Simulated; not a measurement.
**BSO+ (quintet): correlated methods under varied settings**

What do other methods and options give for BSO+ (quintet) at this geometry, and how long do they take?

The runs use an electronic-structure code, Gaussian basis; the settings change from run to run.

41 further runs of the same task are left out: 15 for a known fault of the program, 13 that didn't finish, 13 set aside as unsound or not needed.

### Step 1. The geometry

The geometry is a PBE0/def2-TZVP stationary point (not a proven minimum) of the parent state, kept for this charge and spin.

3 atoms, charge 1, spin multiplicity 5.

Atoms are counted from 1 here; the program's logs count them from 0.

Bond lengths: B1–S2 1.760 Å, S2–O3 1.511 Å. Angles: B1–S2–O3 112.3°.

### Step 2. BCCD on UHF/6-31G*

The input, in.yaml:

```yaml
crystal:
  periodic: [false, false, false]
  atoms:
    - {symbol: B, position_ang: [0.000000, -0.588771, 1.527430]}
    - {symbol: S, position_ang: [0.000000, 0.408039, 0.077250]}
    - {symbol: O, position_ang: [0.000000, -0.419926, -1.186924]}
basis:
  gaussian: {orbitals: "6-31G*", fitting: {mean_field: def2-universal-jkfit}}
total_charge: 1
magnetization: {spin_polarized: true, initial_magnetization: 4}
correlation: {method: bccd, electrons: outside_noble_gas}
scf: {lower_state_search: full}
output: {forces: true}
```

On the command line:

```sh
$ dft run in.yaml --threads 1 --pin off --events-out ev --progress --plain --max-ram 2393MiB
```

The program printed (excerpt; [...] marks lines left out):

```text
Functional definition: HF
  name "HF"
  cite "Fock, Z. Phys. 61, 126 (1930) doi:10.1007/BF01340294"
  parent pbe
[...]
280 factors; integrals over basis functions are off by at most 8.2e-2 eV
[...]
mean field -13511.38923817 eV, -496.5343961540 hartree, gradient 2.2e-6 eV, S^2 6.034036; 15 other end points of the search recorded, 0 dependent functions left out
determinant -13511.38923817 eV, -496.5343961540 hartree, with singles and doubles -13520.02799411 eV, -496.8518645796 hartree
determinant -13510.07591153 eV, -496.4861322902 hartree, with singles and doubles -13518.47860072 eV, -496.7949254225 hartree
determinant -13509.60781098 eV, -496.4689299126 hartree, with singles and doubles -13517.48304392 eV, -496.7583393849 hartree
determinant -13508.47974444 eV, -496.4274742318 hartree, with singles and doubles -13516.11626461 eV, -496.7081111717 hartree
7 core orbitals not correlated: weight in the atoms' cores, before any rotation towards them, 1.000 or more for the frozen orbitals, at most 0.000 for the correlated occupied ones
reference -13511.38923817 eV, -496.5343961540 hartree; 9, 5 occupied and 33, 37 virtual orbitals, 280 factors
second order -7.61990685 eV of doubles, -0.00000000 eV of singles
cycle   1  -8.57644517 eV  change    6.2e-2 eV  update   2.7e-2
[...]
cycle  17  -8.59466875 eV  change   -1.3e-7 eV  update   3.9e-7
[...]
Total energy: -13519.98390692 eV, -496.8502444049 hartree
Atom 0 at     0.000000    -0.588771     1.527430 Å, force    -0.000000    -0.276170     0.255965 eV/Å
Atom 1 at     0.000000     0.408039     0.077250 Å, force     0.000000     1.545212     1.506117 eV/Å
Atom 2 at     0.000000    -0.419926    -1.186924 Å, force    -0.000000    -1.269042    -1.762081 eV/Å
Dipole moment:     0.000000     0.034236     0.493089 e Å
```

Run time: 36 s. Hardware: 1 thread of Intel Xeon at 2.50GHz, shared host.

From the report: ⟨S²⟩ of the determinant 6.034 (pure quintet: 6.00); correlation -8.5947 eV; largest double amplitude 0.09.

### Step 3. MRCISD+Q(relaxed)(8,6)/STO-3G

The input, in.yaml:

```yaml
crystal:
  periodic: [false, false, false]
  atoms:
    - {symbol: B, position_ang: [0.000000, -0.588771, 1.527430]}
    - {symbol: S, position_ang: [0.000000, 0.408039, 0.077250]}
    - {symbol: O, position_ang: [0.000000, -0.419926, -1.186924]}
basis:
  gaussian: {orbitals: STO-3G}
total_charge: 1
magnetization: {spin_polarized: false, initial_magnetization: 4}
hamiltonian: {pseudopotentials: {relativity: scalar}}
correlation: {method: fic_mrcisd_q_relaxed, electrons: outside_noble_gas, active_space: {window: {electrons: 8, orbitals: 6}, states: [{multiplicity: 5, weights: [0.5, 1, 1]}]}}
scf: {lower_state_search: light}
```

Same command.

The program printed (excerpt; [...] marks lines left out):

```text
Functional definition: HF
  name "HF"
  cite "Fock, Z. Phys. 61, 126 (1930) doi:10.1007/BF01340294"
  parent pbe
[...]
329 factors; integrals over basis functions are off by at most 4.7e-8 eV
[...]
mean field -13383.30334413 eV, -491.8273263679 hartree, gradient 1.7e-6 eV, S^2 6.000000; 4 other end points of the search recorded, 0 dependent functions left out
reference -13383.30334413 eV, -491.8273263679 hartree; 16, 12 occupied and 3, 7 virtual orbitals, 329 factors
state -13383.40286781 eV, -491.8309837958 hartree
state -13381.00871765 eV, -491.7430004002 hartree
state -13380.14379203 eV, -491.7112149699 hartree
contracted CI cycle   1: correlation -0.00000000 eV, -0.0000000000 hartree, residual 9.59e0 eV
contracted CI cycle   2: correlation -2.09249004 eV, -0.0768975907 hartree, residual 2.46e0 eV
[...]
contracted CI cycle  57: correlation -1.72678410 eV, -0.0634581453 hartree, residual 4.60e-3 eV
contracted CI cycle  58: correlation -1.72678264 eV, -0.0634580914 hartree, residual 1.57e-2 eV
contracted CI cycle  59: correlation -1.72678410 eV, -0.0634581453 hartree, residual 3.92e-3 eV
contracted CI cycle  60: correlation -1.72678456 eV, -0.0634581623 hartree, residual 6.57e-3 eV
contracted CI cycle  61: correlation -1.72678408 eV, -0.0634581444 hartree, residual 4.10e-3 eV
contracted CI cycle  62: correlation -1.72678456 eV, -0.0634581620 hartree, residual 2.30e-3 eV
contracted CI cycle  63: correlation -1.72678471 eV, -0.0634581677 hartree, residual 1.56e-3 eV
contracted CI cycle  64: correlation -1.72678456 eV, -0.0634581623 hartree, residual 3.01e-3 eV
contracted CI cycle  65: correlation -1.72678470 eV, -0.0634581672 hartree, residual 1.25e-3 eV
state -13380.14379203 eV, -491.7112149699 hartree; corrected -13382.03809922 eV, -491.7808294751 hartree
Total energy: -13383.11182799 eV, -491.8202882796 hartree
Relativity: scalar
```

Wall time 11 s (1 thread of Intel Xeon at 2.50GHz, shared host).

From the report: 8 determinants; active occupations (of the averaged states) 1.76, 1.64, 1.44, 1.16, 1.00, 1.00.

### Step 4. CCSD on ROHF/6-31G

The input, in.yaml:

```yaml
crystal:
  periodic: [false, false, false]
  atoms:
    - {symbol: B, position_ang: [0.000000, -0.588771, 1.527430]}
    - {symbol: S, position_ang: [0.000000, 0.408039, 0.077250]}
    - {symbol: O, position_ang: [0.000000, -0.419926, -1.186924]}
basis:
  gaussian: {orbitals: 6-31G}
total_charge: 1
magnetization: {spin_polarized: false, initial_magnetization: 4}
correlation: {method: ccsd, electrons: all}
scf: {omitted_lower_state_checks: [cluster_reference]}
```

Same command.

The program printed (excerpt; [...] marks lines left out):

```text
Functional definition: HF
  name "HF"
  cite "Fock, Z. Phys. 61, 126 (1930) doi:10.1007/BF01340294"
  parent pbe
[...]
344 factors; integrals over basis functions are off by at most 1.4e-4 eV
[...]
mean field -13507.73014348 eV, -496.3999269044 hartree, gradient 3.3e-6 eV, S^2 6.000000; 9 other end points of the search recorded, 0 dependent functions left out
reference -13507.73014348 eV, -496.3999269044 hartree; 16, 12 occupied and 15, 19 virtual orbitals, 344 factors
second order -4.64587181 eV of doubles, -0.14288810 eV of singles
cycle   1  -4.86744855 eV  change   -7.4e-2 eV  update   1.1e-1
[...]
cycle  13  -5.46551050 eV  change   -4.2e-6 eV  update   1.8e-5
Total energy: -13513.19565398 eV, -496.6007807106 hartree
Checks for a lower state left out: cluster_reference
```

Wall time 7 s (1 thread of Intel Xeon at 2.50GHz, shared host).

From the report: correlation -5.4655 eV; T1 0.043; largest double amplitude 0.10.

### Step 5. BCCD(T) on UHF/cc-pVDZ

The input, in.yaml:

```yaml
crystal:
  periodic: [false, false, false]
  atoms:
    - {symbol: B, position_ang: [0.000000, -0.588771, 1.527430]}
    - {symbol: S, position_ang: [0.000000, 0.408039, 0.077250]}
    - {symbol: O, position_ang: [0.000000, -0.419926, -1.186924]}
basis:
  gaussian: {orbitals: cc-pVDZ}
total_charge: 1
magnetization: {spin_polarized: true, initial_magnetization: 4}
correlation: {method: bccd_t, electrons: valence}
accuracy: high
scf: {omitted_lower_state_checks: [cluster_reference]}
output: {forces: true}
```

Launched as before.

The program printed (excerpt; [...] marks lines left out):

```text
Functional definition: HF
  name "HF"
  cite "Fock, Z. Phys. 61, 126 (1930) doi:10.1007/BF01340294"
  parent pbe
[...]
956 factors; integrals over basis functions are off by at most 3.1e-9 eV
[...]
mean field -13512.02166742 eV, -496.5576375005 hartree, gradient 3.1e-8 eV, S^2 6.035496; 7 other end points of the search recorded, 0 dependent functions left out
7 core orbitals not correlated: weight in the atoms' cores, before any rotation towards them, 1.000 or more for the frozen orbitals, at most 0.000 for the correlated occupied ones
reference -13512.02166742 eV, -496.5576375005 hartree; 9, 5 occupied and 30, 34 virtual orbitals, 956 factors
second order -7.82638697 eV of doubles, -0.00000000 eV of singles
cycle   1  -8.32039189 eV  change   -4.9e-1 eV  update   1.1e-1
[...]
cycle  32  -8.79142794 eV  change  -9.2e-12 eV  update  4.3e-10
perturbative correction -0.40594215 eV, -0.0149180989 hartree
[...]
Total energy: -13521.21903751 eV, -496.8956346170 hartree
Atom 0 at     0.000000    -0.588771     1.527430 Å, force    -0.000000    -0.469490     0.682481 eV/Å
Atom 1 at     0.000000     0.408039     0.077250 Å, force    -0.000000     2.138182     1.864699 eV/Å
Atom 2 at     0.000000    -0.419926    -1.186924 Å, force     0.000000    -1.668692    -2.547180 eV/Å
Dipole moment:     0.000000     0.029377     0.471025 e Å
Checks for a lower state left out: cluster_reference
```

Run time: 43 s. Hardware: 1 thread of Intel Xeon at 2.50GHz, shared host; peak memory 0.33 GiB.

From the report: ⟨S²⟩ of the determinant 6.035 (pure quintet: 6.00); correlation -9.1974 eV; largest double amplitude 0.08.

### Step 6. The runs in one table

Where basis and cores are those of an earlier UCCSDT(Q)/cc-pVDZ run (-13521.3042 eV), and the state is the same kind, the miss against it is given.

| level | correlated | functions | energy (eV) | from UCCSDT(Q) (meV) | time |
| --- | --- | --- | --- | --- | --- |
| BCCD on UHF/6-31G* | outside noble gas | 49 | -13519.9839 |  | 36 s |
| MRCISD+Q(relaxed)(8,6)/STO-3G (mean of several states, relativity set) | outside noble gas | 19 | -13383.1118 |  | 11 s |
| CCSD on ROHF/6-31G | all | 31 | -13513.1957 |  | 7 s |
| BCCD(T) on UHF/cc-pVDZ | valence | 46 | -13521.2190 | 85.1 | 43 s |

### Step 7. Results

| quantity | value |
| --- | --- |
| runs | 4 |
| quickest | CCSD on ROHF/6-31G, 7 s |
| slowest | BCCD(T) on UHF/cc-pVDZ, 43 s |

**Reading.** Total energies in different bases, with other cores or another treatment of relativity can't be set against each other. BCCD(T) on UHF/cc-pVDZ took 6 times as long as CCSD on ROHF/6-31G; the jobs differ in more than the method.
